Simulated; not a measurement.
# BH3O (singlet): one geometry, many settings at a displaced geometry (v2)

Aim: run BH3O (singlet) at one geometry under a spread of methods and options, and see what each costs and gives.

The runs use an electronic-structure code, Gaussian basis; the settings change from run to run.

21 further runs of the same task are left out: 1 for a known fault of the program, 6 that didn't finish, 14 set aside as unsound or not needed.

**1. The geometry**

The geometry is a PBE0/def2-TZVP stationary point (not a proven minimum) with its atoms shifted at random (size 0.100 Å).

5 atoms, charge 0, spin multiplicity 1.

Atoms are counted from 1 here; the program's logs count them from 0.

Bond lengths: B1–O2 1.345 Å, B1–H3 1.185 Å, B1–H4 1.274 Å, O2–H5 0.927 Å. Angles: O2–B1–H3 120.0°, O2–B1–H4 115.7°, H3–B1–H4 123.0°, B1–O2–H5 121.3°.

**2. CASCI(6,5)/6-31G**

in.yaml reads:

```yaml
crystal:
  periodic: [false, false, false]
  atoms:
    - {symbol: B, position_ang: [0.095229, 0.061438, 0.736231]}
    - {symbol: O, position_ang: [-0.069645, -0.089125, -0.590550]}
    - {symbol: H, position_ang: [0.006976, 1.136526, 1.225799]}
    - {symbol: H, position_ang: [0.090084, -1.014390, 1.419389]}
    - {symbol: H, position_ang: [-0.012975, 0.633601, -1.167858]}
basis:
  gaussian: {orbitals: 6-31G}
correlation: {active_space: {window: {electrons: 6, orbitals: 5}, fixed_orbitals: true}}
```

Run with:

```sh
$ dft run in.yaml --threads 1 --pin off --events-out ev --progress --plain --max-ram 2393MiB
```

Standard output:

```text
Functional definition: HF
  name "HF"
  cite "Fock, Z. Phys. 61, 126 (1930) doi:10.1007/BF01340294"
  parent pbe
  exchange = exact_x
  correlation = 0
297 factors; integrals over basis functions are off by at most 3.0e-4 eV
mean field evaluation 1: about -2754.0959 eV, gradient 2.8e1 eV
mean field evaluation 2: about -2754.0939 eV, gradient 2.8e1 eV
mean field evaluation 4: about -2755.7093 eV, gradient 1.9e0 eV
mean field evaluation 8: about -2755.7228 eV, gradient 1.8e-4 eV
mean field -2755.72277227 eV, -101.2709439851 hartree, gradient 2.8e-6 eV, S^2 0.000000; 0 other end points of the search recorded, 0 dependent functions left out
reference -2755.72277227 eV, -101.2709439851 hartree; 8, 8 occupied and 16, 16 virtual orbitals, 297 factors
state -2755.83510628 eV, -101.2750721836 hartree
Total energy: -2755.83510628 eV, -101.2750721836 hartree
```

It took 0.12 s on 1 thread of Arm Neoverse V1, shared host.

From the report: 100 determinants; active occupations 2.00, 2.00, 1.99, 0.01, 0.00.

**3. CISD/cc-pVDZ**

Changes to in.yaml since step 2:

```diff
@@ -9,3 +9,4 @@
 basis:
-  gaussian: {orbitals: 6-31G}
-correlation: {active_space: {window: {electrons: 6, orbitals: 5}, fixed_orbitals: true}}
+  gaussian: {orbitals: cc-pVDZ}
+correlation: {active_space: {ras: {orbitals: [6, 0, 35], electrons: 12, max_holes: 2, max_particles: 2}, fixed_orbitals: true}}
+scf: {lower_state_search: light}
```

Launched as before.

Standard output:

```text
Functional definition: HF
  name "HF"
  cite "Fock, Z. Phys. 61, 126 (1930) doi:10.1007/BF01340294"
  parent pbe
  exchange = exact_x
  correlation = 0
388 factors; integrals over basis functions are off by at most 1.1e-3 eV
mean field evaluation 1: about -2755.5490 eV, gradient 2.9e1 eV
mean field evaluation 2: about -2755.5499 eV, gradient 2.9e1 eV
mean field evaluation 4: about -2757.2284 eV, gradient 2.2e0 eV
mean field evaluation 8: about -2757.2445 eV, gradient 3.1e-4 eV
mean field -2757.24445803 eV, -101.3268649050 hartree, gradient 9.0e-7 eV, S^2 0.000000; 0 other end points of the search recorded, 0 dependent functions left out
reference -2757.24445803 eV, -101.3268649050 hartree; 8, 8 occupied and 35, 35 virtual orbitals, 388 factors
state -2764.83672987 eV, -101.6058757489 hartree
Total energy: -2764.83672987 eV, -101.6058757489 hartree
```

Wall time 1 s (1 thread of Arm Neoverse V1, shared host).

From the report: 62,371 determinants.

**4. HF/def2-SVP**

Changes to in.yaml since step 3:

```diff
@@ -9,4 +9,5 @@
 basis:
-  gaussian: {orbitals: cc-pVDZ}
-correlation: {active_space: {ras: {orbitals: [6, 0, 35], electrons: 12, max_holes: 2, max_particles: 2}, fixed_orbitals: true}}
-scf: {lower_state_search: light}
+  gaussian: {orbitals: def2-SVP}
+magnetization: {spin_polarized: true, initial_magnetization: 0}
+hamiltonian: {xc: hf}
+output: {forces: true, orbitals: {seedname: orbitals}}
```

Launched as before.

Standard output (excerpt; [...] marks lines left out):

```text
Functional definition: HF
  name "HF"
  cite "Fock, Z. Phys. 61, 126 (1930) doi:10.1007/BF01340294"
  parent pbe
[...]
426 factors; integrals over basis functions are off by at most 1.2e-3 eV
[...]
mean field -2754.99009677 eV, -101.2440186571 hartree, gradient 1.4e-5 eV, S^2 0.000000; 0 other end points of the search recorded, 0 dependent functions left out
[...]
reference -2754.99009677 eV, -101.2440186571 hartree; 8, 8 occupied and 35, 35 virtual orbitals, 426 factors
Total energy: -2754.99009677 eV, -101.2440186571 hartree
Atom 0 at     0.095229     0.061438     0.736231 Å, force    -1.206131    -1.620237     0.082268 eV/Å
Atom 1 at    -0.069645    -0.089125    -0.590550 Å, force     0.540898    -1.318343     0.711737 eV/Å
Atom 2 at     0.006976     1.136526     1.225799 Å, force     0.469758     0.439951     0.326248 eV/Å
Atom 3 at     0.090084    -1.014390     1.419389 Å, force     0.291818     1.420085    -0.775746 eV/Å
Atom 4 at    -0.012975     0.633601    -1.167858 Å, force    -0.096343     1.078544    -0.344506 eV/Å
Dipole moment:     0.075169     0.333499    -0.173909 e Å
```

Run time: 0.27 s. Hardware: 1 thread of Arm Neoverse V1, shared host.

From the report: ⟨S²⟩ of the determinant 0.000 (pure singlet: 0.00).

**5. CASSCF(2,3)/6-31G**

Changes to in.yaml since step 4:

```diff
@@ -9,5 +9,4 @@
 basis:
-  gaussian: {orbitals: def2-SVP}
-magnetization: {spin_polarized: true, initial_magnetization: 0}
-hamiltonian: {xc: hf}
-output: {forces: true, orbitals: {seedname: orbitals}}
+  gaussian: {orbitals: 6-31G}
+correlation: {active_space: {window: {electrons: 2, orbitals: 3}, states: [{multiplicity: 1, weights: [0.5, 0.5, 0.5, 0.5]}], root: 2}}
+accuracy: high
```

Launched as before.

Standard output:

```text
Functional definition: HF
  name "HF"
  cite "Fock, Z. Phys. 61, 126 (1930) doi:10.1007/BF01340294"
  parent pbe
  exchange = exact_x
  correlation = 0
550 factors; integrals over basis functions are off by at most 2.4e-9 eV
mean field evaluation 1: about -2754.0959 eV, gradient 2.8e1 eV
mean field evaluation 2: about -2754.0940 eV, gradient 2.8e1 eV
mean field evaluation 4: about -2755.7095 eV, gradient 1.9e0 eV
mean field evaluation 8: about -2755.7229 eV, gradient 1.8e-4 eV
mean field -2755.72285745 eV, -101.2709471153 hartree, gradient 2.8e-8 eV, S^2 0.000000; 0 other end points of the search recorded, 0 dependent functions left out
reference -2755.72285745 eV, -101.2709471153 hartree; 8, 8 occupied and 16, 16 virtual orbitals, 550 factors
state -2755.61287727 eV, -101.2669054182 hartree
state -2748.45514816 eV, -101.0038637252 hartree
state -2744.42483200 eV, -100.8557523379 hartree
state -2738.54997292 eV, -100.6398552489 hartree
Total energy: -2744.42483200 eV, -100.8557523379 hartree
```

Wall time 0.27 s (1 thread of Arm Neoverse V1, shared host).

From the report: 9 determinants; active occupations (of the averaged states) 1.00, 0.75, 0.25.

**6. CCSD on RHF/def2-SVPD**

Changes to in.yaml since step 5:

```diff
@@ -9,4 +9,4 @@
 basis:
-  gaussian: {orbitals: 6-31G}
-correlation: {active_space: {window: {electrons: 2, orbitals: 3}, states: [{multiplicity: 1, weights: [0.5, 0.5, 0.5, 0.5]}], root: 2}}
-accuracy: high
+  gaussian: {orbitals: def2-SVPD}
+magnetization: {spin_polarized: false}
+correlation: {method: ccsd, electrons: outside_noble_gas}
```

Same command.

Standard output (excerpt; [...] marks lines left out):

```text
Functional definition: HF
  name "HF"
  cite "Fock, Z. Phys. 61, 126 (1930) doi:10.1007/BF01340294"
  parent pbe
[...]
657 factors; integrals over basis functions are off by at most 9.9e-4 eV
[...]
mean field -2755.17956514 eV, -101.2509814910 hartree, gradient 1.8e-6 eV, S^2 0.000000; 0 other end points of the search recorded, 0 dependent functions left out
2 core orbitals not correlated: weight in the atoms' cores, before any rotation towards them, 1.000 or more for the frozen orbitals, at most 0.000 for the correlated occupied ones
reference -2755.17956514 eV, -101.2509814910 hartree; 6, 6 occupied and 59, 59 virtual orbitals, 657 factors
second order -7.86167916 eV of doubles, -0.00000000 eV of singles
cycle   1  -8.14974119 eV  change   -2.9e-1 eV  update   7.2e-2
[...]
cycle  10  -8.43006051 eV  change    6.1e-6 eV  update   8.5e-6
Total energy: -2763.60962565 eV, -101.5607805008 hartree
```

Run time: 1.2 s. Hardware: 1 thread of Arm Neoverse V1, shared host.

From the report: correlation -8.4301 eV; T1 0.015; largest double amplitude 0.03.

**7. CISD/cc-pVDZ**

Changes to in.yaml since step 6:

```diff
@@ -9,4 +9,5 @@
 basis:
-  gaussian: {orbitals: def2-SVPD}
-magnetization: {spin_polarized: false}
-correlation: {method: ccsd, electrons: outside_noble_gas}
+  gaussian: {orbitals: cc-pVDZ}
+correlation: {active_space: {ras: {orbitals: [8, 0, 35], electrons: 16, max_holes: 2, max_particles: 2}, fixed_orbitals: true}}
+accuracy: high
+scf: {lower_state_search: off}
```

Same command.

Standard output:

```text
Functional definition: HF
  name "HF"
  cite "Fock, Z. Phys. 61, 126 (1930) doi:10.1007/BF01340294"
  parent pbe
  exchange = exact_x
  correlation = 0
these checks for a lower state are left out or cut short: stability, starts, cluster_reference, orbital_swaps, neighbouring_geometries, increment
929 factors; integrals over basis functions are off by at most 3.3e-9 eV
mean field evaluation 1: about -2755.5490 eV, gradient 2.9e1 eV
mean field evaluation 2: about -2755.5499 eV, gradient 2.9e1 eV
mean field evaluation 4: about -2757.2284 eV, gradient 2.2e0 eV
mean field evaluation 8: about -2757.2445 eV, gradient 3.1e-4 eV
mean field -2757.24448920 eV, -101.3268660508 hartree, gradient 2.9e-8 eV, S^2 0.000000; 0 other end points of the search recorded, 0 dependent functions left out
reference -2757.24448920 eV, -101.3268660508 hartree; 8, 8 occupied and 35, 35 virtual orbitals, 929 factors
state -2764.93735681 eV, -101.6095737210 hartree
Total energy: -2764.93735681 eV, -101.6095737210 hartree
Checks for a lower state left out: stability, starts, cluster_reference, orbital_swaps, neighbouring_geometries, increment
```

It took 2.6 s on 1 thread of Arm Neoverse V1, shared host.

From the report: 112,281 determinants.

**8. The runs in one table**

```
                                           level         correlated  functions  energy (eV)    time
                                CASCI(6,5)/6-31G                            24   -2755.8351  0.12 s
                                    CISD/cc-pVDZ            valence         43   -2764.8367     1 s
                                     HF/def2-SVP                            43   -2754.9901  0.27 s
CASSCF(2,3)/6-31G (excited root 2 of an average)                            24   -2744.4248  0.27 s
                           CCSD on RHF/def2-SVPD  outside noble gas         67   -2763.6096   1.2 s
                                    CISD/cc-pVDZ                all         43   -2764.9374   2.6 s
```

**9. Results**

| quantity | value |
| --- | --- |
| runs | 6 |
| quickest | CASCI(6,5)/6-31G, 0.12 s |
| slowest | CISD/cc-pVDZ, 2.6 s |

Total energies in different bases, with other cores or another treatment of relativity can't be set against each other. CISD/cc-pVDZ took 21 times as long as CASCI(6,5)/6-31G; the jobs differ in more than the method.
